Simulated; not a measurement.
**AlS₂ (quartet): relaxing a cheap start**

Where does this start of AlS₂ (quartet) end when it is relaxed?

Computed with an electronic-structure code, Gaussian basis. Level: UKS PBE0/def2-TZVP.

### Step 1. The starting structure

3 atoms, charge 0, spin multiplicity 4.

Atoms are counted from 1 here; the program's logs count them from 0.

Bond lengths: Al1–S2 2.196 Å, Al1–S3 2.196 Å. Angles: S2–Al1–S3 95.7°.

Coordinates:

```
atom    x (Å)    y (Å)    z (Å)
 Al1   0.0290   0.0010  -1.0365
  S2  -0.0225   1.6281   0.4374
  S3  -0.0019  -1.6289   0.4348
```

The start was built by rule and, where that kept it together, relaxed with GFN2-xTB. Sticks and bond lists go by distance. 

### Step 2. Relaxation

File in.yaml:

```yaml
crystal:
  periodic: [false, false, false]
  atoms:
    - {symbol: Al, position_ang: [0.028981, 0.001035, -1.036521]}
    - {symbol: S, position_ang: [-0.022524, 1.628076, 0.437434]}
    - {symbol: S, position_ang: [-0.001862, -1.628946, 0.434761]}
basis:
  gaussian: {orbitals: def2-TZVP}
magnetization: {spin_polarized: true, initial_magnetization: 3}
hamiltonian: {xc: pbe0}
relax: {f_tol: 0.004, max_steps: 80}
```

On the command line:

```sh
dft run in.yaml --threads 1 --pin off --events-out ev --progress --plain --max-ram 2176MiB
```

The log of the run:

```text
Functional definition: PBE0
  name "PBE0"
  cite "Adamo & Barone, J. Chem. Phys. 110, 6158 (1999) doi:10.1063/1.478522"
  cite "Perdew, Burke & Ernzerhof, Phys. Rev. Lett. 77, 3865 (1996) doi:10.1103/PhysRevLett.77.3865"
  parent pbe
  parameter a = 0.25
  parameter kappa = 0.804
  parameter beta = 0.06672455060314922
  exchange = (1 - a)*pbe_x(kappa = kappa, mu = beta*pi^2/3) + a*exact_x
  correlation = pbe_c(beta = beta)
821 factors; their error is unknown
mean field evaluation 1: about -28255.7587 eV, gradient 1.1e1 eV
mean field evaluation 2: about -28255.8571 eV, gradient 1.1e1 eV
mean field evaluation 4: about -28256.6231 eV, gradient 7.7e-1 eV
mean field evaluation 8: about -28256.6916 eV, gradient 1.7e-2 eV
mean field evaluation 16: about -28256.6916 eV, gradient 1.4e-4 eV
mean field evaluation 32: about -28256.7284 eV, gradient 2.4e-5 eV
mean field evaluation 64: about -28256.6916 eV, gradient 5.6e-5 eV
mean field -28256.72838289 eV, -1038.4156149729 hartree, gradient 3.1e-6 eV, S^2 3.769467; 7 other end points of the search recorded, 0 dependent functions left out
the calculation of the forces begins
reference -28256.72840566 eV, -1038.4156158095 hartree; 24, 21 occupied and 87, 90 virtual orbitals, 821 factors
relax step   1: F+E_penalty+E_count = -28256.72838289 eV  Δ(F+E_penalty+E_count) = +0.000e0 eV  max|allowed force component| = 2.762e-1 eV/Å  Δτ_max = 0.0000 Å  (318 SCF iters, accepted)
these checks for a lower state are left out or cut short: starts, cluster_reference, orbital_swaps, neighbouring_geometries, increment
821 factors; their error is unknown
mean field evaluation 96: about -28256.7827 eV, gradient 7.5e-5 eV
mean field -28256.78265568 eV, -1038.4176094612 hartree, gradient 1.1e-7 eV, S^2 3.777425; 0 other end points of the search recorded, 0 dependent functions left out
the calculation of the forces begins
reference -28256.78267793 eV, -1038.4176102787 hartree; 24, 21 occupied and 87, 90 virtual orbitals, 821 factors
relax step   2: F+E_penalty+E_count = -28256.78265568 eV  Δ(F+E_penalty+E_count) = -5.427e-2 eV  max|allowed force component| = 5.090e-1 eV/Å  Δτ_max = 0.0792 Å  (139 SCF iters, accepted)
these checks for a lower state are left out or cut short: starts, cluster_reference, orbital_swaps, neighbouring_geometries, increment
821 factors; their error is unknown
mean field -28256.88652159 eV, -1038.4214264627 hartree, gradient 1.2e-5 eV, S^2 3.776380; 0 other end points of the search recorded, 0 dependent functions left out
the calculation of the forces begins
reference -28256.88654360 eV, -1038.4214272717 hartree; 24, 21 occupied and 87, 90 virtual orbitals, 821 factors
relax step   3: F+E_penalty+E_count = -28256.88652159 eV  Δ(F+E_penalty+E_count) = -1.039e-1 eV  max|allowed force component| = 9.543e-2 eV/Å  Δτ_max = 0.1576 Å  (57 SCF iters, accepted)
these checks for a lower state are left out or cut short: starts, cluster_reference, orbital_swaps, neighbouring_geometries, increment
821 factors; their error is unknown
mean field evaluation 128: about -28256.8866 eV, gradient 2.0e-4 eV
mean field -28256.88663222 eV, -1038.4214305286 hartree, gradient 1.9e-5 eV, S^2 3.776224; 0 other end points of the search recorded, 0 dependent functions left out
the calculation of the forces begins
reference -28256.88665425 eV, -1038.4214313379 hartree; 24, 21 occupied and 87, 90 virtual orbitals, 821 factors
relax step   4: F+E_penalty+E_count = -28256.88663222 eV  Δ(F+E_penalty+E_count) = -1.106e-4 eV  max|allowed force component| = 6.747e-2 eV/Å  Δτ_max = 0.0043 Å  (40 SCF iters, accepted)
these checks for a lower state are left out or cut short: starts, cluster_reference, orbital_swaps, neighbouring_geometries, increment
821 factors; their error is unknown
mean field -28256.88729951 eV, -1038.4214550510 hartree, gradient 8.5e-6 eV, S^2 3.775891; 0 other end points of the search recorded, 0 dependent functions left out
the calculation of the forces begins
reference -28256.88732151 eV, -1038.4214558594 hartree; 24, 21 occupied and 87, 90 virtual orbitals, 821 factors
relax step   5: F+E_penalty+E_count = -28256.88729951 eV  Δ(F+E_penalty+E_count) = -6.673e-4 eV  max|allowed force component| = 3.582e-2 eV/Å  Δτ_max = 0.0187 Å  (45 SCF iters, accepted)
these checks for a lower state are left out or cut short: starts, cluster_reference, orbital_swaps, neighbouring_geometries, increment
821 factors; their error is unknown
mean field -28256.88748425 eV, -1038.4214618399 hartree, gradient 1.0e-5 eV, S^2 3.776006; 0 other end points of the search recorded, 0 dependent functions left out
the calculation of the forces begins
reference -28256.88750625 eV, -1038.4214626486 hartree; 24, 21 occupied and 87, 90 virtual orbitals, 821 factors
relax step   6: F+E_penalty+E_count = -28256.88748425 eV  Δ(F+E_penalty+E_count) = -1.847e-4 eV  max|allowed force component| = 4.490e-4 eV/Å  Δτ_max = 0.0057 Å  (45 SCF iters, accepted)
821 factors; their error is unknown
mean field evaluation 160: about -28256.8875 eV, gradient 4.5e-3 eV
mean field -28256.88748425 eV, -1038.4214618399 hartree, gradient 1.0e-5 eV, S^2 3.776006; 4 other end points of the search recorded, 0 dependent functions left out
the calculation of the forces begins
reference -28256.88750625 eV, -1038.4214626486 hartree; 24, 21 occupied and 87, 90 virtual orbitals, 821 factors
Total energy: -28256.88750625 eV, -1038.4214626486 hartree
Atom 0 at     0.032643     0.001166    -1.167490 Å, force    -0.000005    -0.000000     0.000175 eV/Å
Atom 1 at    -0.022837     1.388752     0.502722 Å, force    -0.000000     0.000449    -0.000087 eV/Å
Atom 2 at    -0.005211    -1.389753     0.500442 Å, force     0.000005    -0.000449    -0.000088 eV/Å
Dipole moment:     0.013322     0.000476    -0.476480 e Å
```

It took 31 s on 1 thread of AMD EPYC 9R45, shared host; peak memory 0.38 GiB.

Along the way:

```
step  energy from step 1 (eV)  largest force component (eV/Å)
   1                   0.0000                          0.2762
   2                  -0.0543                          0.5090
   3                  -0.1581                          0.0954
   4                  -0.1582                          0.0675
   5                  -0.1589                          0.0358
   6                  -0.1591                          0.0004
```

Close pairs (by a distance rule), those that changed most:

```
  bond  before (Å)  after (Å)  change (Å)
Al1–S3       2.196      2.172      -0.024
Al1–S2       2.196      2.172      -0.024
```

Mulliken charges at the end point, from the report:

```
atom  value (e)
 Al1       0.29
  S2      -0.14
  S3      -0.14
```

At the end: Bond lengths: Al1–S2 2.172 Å, Al1–S3 2.172 Å. Angles: S2–Al1–S3 79.5°.

### Step 3. Summary of results

| quantity | value |
| --- | --- |
| steps | 6 |
| energy gained | 0.159 eV |
| shift from the start (rms) | 0.216 Å |
| total energy | -28256.8875 eV |
| dipole moment | 2.29 D |
| ⟨S²⟩ | 3.776 |

What this shows: The bonds of the start are those of the end. Al1–S3 went from 2.196 to 2.172 Å. No vibrations were run, so this is a stationary point, not a proven minimum, and this spin need not be the ground state's.
